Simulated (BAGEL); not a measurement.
**C2H6O (SMILES COC) at HF/3-21G (density fitting with cc-pvqz-jkfit)**

Aim: the energy change on altering one bond length of C2H6O at HF/3-21G (density fitting with cc-pvqz-jkfit), from 2 runs. 

The results are computed with BAGEL 1.2.2.

**What was measured.**

From NIST CCCBDB, for the gas: dipole moment 1.3 D.

The runs below are set against these values where they give the same quantity.

**1. Starting point**

C2H6O: 9 atoms, total charge 0, spin state singlet. As SMILES, `COC`. The coordinates come from a PBE0-D4/def2-TZVP relaxation.

Bond lengths: C1–O2 1.399 Å, O2–C3 1.399 Å, C1–H4 1.100 Å, C1–H5 1.090 Å, C1–H6 1.100 Å, C3–H7 1.100 Å, C3–H8 1.090 Å, C3–H9 1.100 Å. Some angles: C1–O2–C3 112.1°, O2–C1–H4 111.6°, O2–C1–H5 107.7°, O2–C1–H6 111.6°, O2–C3–H7 111.6°, O2–C3–H8 107.7°, O2–C3–H9 111.6°, H4–C1–H5 108.9°, H4–C1–H6 108.2°, H5–C1–H6 108.9°.

**2. The energy at HF/3-21G (density fitting with cc-pvqz-jkfit)**

calc.json reads:

```json
{ "bagel": [

{
  "title": "molecule",
  "basis": "3-21g",
  "df_basis": "cc-pvqz-jkfit",
  "angstrom": true,
  "geometry": [
    { "atom": "C", "xyz": [      -0.413190,       0.872670,      -0.645330 ] },
    { "atom": "O", "xyz": [       0.563380,      -0.127830,      -0.595980 ] },
    { "atom": "C", "xyz": [       0.479050,      -0.887610,       0.575660 ] },
    { "atom": "H", "xyz": [      -1.427650,       0.449000,      -0.618190 ] },
    { "atom": "H", "xyz": [      -0.283130,       1.417120,      -1.580990 ] },
    { "atom": "H", "xyz": [      -0.312930,       1.577090,       0.193180 ] },
    { "atom": "H", "xyz": [      -0.493490,      -1.394000,       0.659910 ] },
    { "atom": "H", "xyz": [       1.266920,      -1.640470,       0.540090 ] },
    { "atom": "H", "xyz": [       0.621040,      -0.265980,       1.471640 ] }
  ]
},

{
  "title": "hf"
},

{
  "title": "print",
  "file": "orbitals.molden",
  "orbitals": true
}

]}
```

Started as:

```
$ BAGEL_NUM_THREADS=1 BAGEL calc.json > calc.out
```

The log of the run:

```text
* using 1 threads per process

  ===============================================================
  ===============================================================

  *** Geometry ***

  { "atom" : "C", "xyz" : [     -0.780816,      1.649107,     -1.219497 ] },
  { "atom" : "O", "xyz" : [      1.064634,     -0.241564,     -1.126239 ] },
  { "atom" : "C", "xyz" : [      0.905273,     -1.677340,      1.087840 ] },
  { "atom" : "H", "xyz" : [     -2.697868,      0.848487,     -1.168210 ] },
  { "atom" : "H", "xyz" : [     -0.535038,      2.677969,     -2.987638 ] },
  { "atom" : "H", "xyz" : [     -0.591352,      2.980268,      0.365057 ] },
  { "atom" : "H", "xyz" : [     -0.932561,     -2.634278,      1.247049 ] },
  { "atom" : "H", "xyz" : [      2.394132,     -3.100039,      1.020622 ] },
  { "atom" : "H", "xyz" : [      1.173596,     -0.502629,      2.780997 ] },

  Number of auxiliary basis functions:      624

  Since a DF basis is specified, we compute 2- and 3-index integrals:
    o Being stored without compression. Storage requirement is 0.008 GB

  Number of basis functions:       39
  Number of electrons      :       26

    * METHOD: MOLECULE                             0.31

  *** RHF ***

  === Nuclear Repulsion ===
    84.3554966651

      * DIIS with orbital gradients will be used.

  === RHF iteration (3-21g) ===
      0       -153.14992286          0.02234707           0.02
      1       -153.19887962          0.01048529           0.02
      2       -153.21004352          0.00239733           0.02
      3       -153.21073415          0.00029628           0.02
      4       -153.21074824          0.00008552           0.02
      5       -153.21075009          0.00001462           0.02
      6       -153.21075016          0.00000289           0.02
      7       -153.21075016          0.00000036           0.02
      8       -153.21075016          0.00000011           0.02
      9       -153.21075016          0.00000004           0.02
     10       -153.21075016          0.00000001           0.02
    * SCF iteration converged.

    * Permanent dipole moment:
           (    0.472819,    -0.107277,    -0.500165) a.u.

    * METHOD: HF                                   0.33

    * METHOD: PRINT                                0.00

  ===============================================================
```

Wall time 0.76 s (1 thread of Arm Neoverse V1, shared host); peak memory 0.081 GiB.

**3. The distorted shape, same level**

input.json reads:

```json
{ "bagel" : [

{
  "title" : "molecule",
  "basis" : "3-21g",
  "df_basis" : "cc-pvqz-jkfit",
  "angstrom" : true,
  "geometry" : [
    { "atom" : "C", "xyz" : [   -0.493400,    0.309118,   -1.316157 ] },
    { "atom" : "O", "xyz" : [    0.483170,   -0.691382,   -1.266807 ] },
    { "atom" : "C", "xyz" : [    0.398840,   -1.451162,   -0.095167 ] },
    { "atom" : "H", "xyz" : [   -1.507860,   -0.114552,   -1.289017 ] },
    { "atom" : "H", "xyz" : [   -0.363340,    0.853568,   -2.251817 ] },
    { "atom" : "H", "xyz" : [   -0.312930,    1.577090,    0.193180 ] },
    { "atom" : "H", "xyz" : [   -0.573700,   -1.957552,   -0.010917 ] },
    { "atom" : "H", "xyz" : [    1.186710,   -2.204022,   -0.130737 ] },
    { "atom" : "H", "xyz" : [    0.540830,   -0.829532,    0.800813 ] }
  ]
},
{
  "title" : "hf"
},
{
  "title" : "print",
  "file" : "orbitals.molden",
  "orbitals" : true
}

]}
```

Started as:

```
$ BAGEL_NUM_THREADS=1 BAGEL input.json > input.out
```

The log of the run:

```text
* using 1 threads per process

  ===============================================================
  ===============================================================

  *** Geometry ***

  { "atom" : "C", "xyz" : [     -0.932391,      0.584148,     -2.487176 ] },
  { "atom" : "O", "xyz" : [      0.913059,     -1.306523,     -2.393918 ] },
  { "atom" : "C", "xyz" : [      0.753698,     -2.742299,     -0.179840 ] },
  { "atom" : "H", "xyz" : [     -2.849442,     -0.216472,     -2.435889 ] },
  { "atom" : "H", "xyz" : [     -0.686613,      1.613010,     -4.255317 ] },
  { "atom" : "H", "xyz" : [     -0.591352,      2.980268,      0.365057 ] },
  { "atom" : "H", "xyz" : [     -1.084136,     -3.699237,     -0.020630 ] },
  { "atom" : "H", "xyz" : [      2.242557,     -4.164998,     -0.247057 ] },
  { "atom" : "H", "xyz" : [      1.022021,     -1.567588,      1.513317 ] },

  Number of auxiliary basis functions:      624

  Since a DF basis is specified, we compute 2- and 3-index integrals:
    o Being stored without compression. Storage requirement is 0.008 GB

  Number of basis functions:       39
  Number of electrons      :       26

    * METHOD: MOLECULE                             0.31

  *** RHF ***

  === Nuclear Repulsion ===
    82.0994498940

      * DIIS with orbital gradients will be used.

  === RHF iteration (3-21g) ===
      0       -153.01412743          0.02123472           0.02
      1       -153.05907761          0.01128234           0.02
      2       -153.07198470          0.00265622           0.02
      3       -153.07301654          0.00041332           0.02
      4       -153.07306794          0.00014899           0.02
      5       -153.07307393          0.00003552           0.02
      6       -153.07307438          0.00001093           0.02
      7       -153.07307442          0.00000442           0.02
      8       -153.07307442          0.00000115           0.02
      9       -153.07307442          0.00000047           0.02
     10       -153.07307442          0.00000020           0.02
     11       -153.07307442          0.00000006           0.02
     12       -153.07307442          0.00000002           0.02
     13       -153.07307442          0.00000001           0.02
    * SCF iteration converged.

    * Permanent dipole moment:
           (    0.485149,     0.423544,    -0.084657) a.u.

    * METHOD: HF                                   0.38

    * METHOD: PRINT                                0.00

  ===============================================================
```

Run time: 0.83 s. Hardware: 1 thread of Arm Neoverse V1, shared host; peak memory 0.081 GiB.

**4. Results**

At HF/3-21G (density fitting with cc-pvqz-jkfit):

| quantity | value |
| --- | --- |
| first shape: total energy | -153.21075 Eh |
| first shape: dipole moment | 1.77 D |
| first shape: HOMO energy | -11.15 eV |
| first shape: LUMO energy | 7.13 eV |
| first shape: HOMO–LUMO gap | 18.28 eV |
| distorted shape: total energy | -153.07307 Eh |
| distorted shape: dipole moment | 1.65 D |
| distorted shape: HOMO energy | -9.52 eV |
| distorted shape: LUMO energy | 2.88 eV |
| distorted shape: HOMO–LUMO gap | 12.40 eV |
| energy change with the C1–H6 bond stretched from 1.100 to 1.980 Å | 3.746 eV |

**Reading.** With the C1–H6 bond stretched from 1.100 to 1.980 Å the energy rises by 3.75 eV (86 kcal/mol). The first shape isn't relaxed at this level, so the change isn't measured from a minimum. A restricted reference can't describe the breaking bond well at this length. The measured dipole moment is 1.30 D (NIST CCCBDB); the computed value is 0.47 D (36 %) too high.
